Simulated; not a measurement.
LiTaO₃ in space group R3c (No. 161; Li on 6a, Ta on 6a, O on 18b), PBEsol in a plane-wave PAW code, all energies at zero smearing, with the estimated change up to a 700 eV cutoff added, with one set of potentials and settings (totals compare only within such a set). Cell of 10 atoms (2 Li, 2 Ta, 6 O): -23396.378 eV.

```json
[
 {"element": "Li", "reference phase": "Fm-3m, 1 atoms in the cell", "E (eV/atom)": "-203.0014"},
 {"element": "Ta", "reference phase": "Im-3m, 1 atoms in the cell", "E (eV/atom)": "-9806.5011"},
 {"element": "O", "reference phase": "C2/m, 4 atoms in the cell, spin-polarised", "E (eV/atom)": "-558.3554"}
]
```

Formation energy per atom, worked out: (-23396.378 − 2×(-203.0014) − 2×(-9806.5011) − 6×(-558.3554))/10 = -2.724 eV/atom (-263 kJ per mol of atoms), at 0 K, without zero-point energy or fitted corrections.

Measured, for comparison: ΔH_f (eV/atom) -2.94 [room temperature; 298 K; as given in Amanda Wang, Ryan Kingsbury, Matthew McDermott et al., Scientific Reports (2021), doi:10.1038/s41598-021-94550-5] against -2.72. The calculation is for a static lattice.

The PBEsol relaxation kept the symmetry of its start. The run is not spin-polarised. The references are the lowest solids computed at this level, not always the standard phases (solids in place of the gases). Scalar-relativistic: spin–orbit coupling is off unless named, which matters more the heavier the elements.

Potentials: the later of the program's two PAW sets.
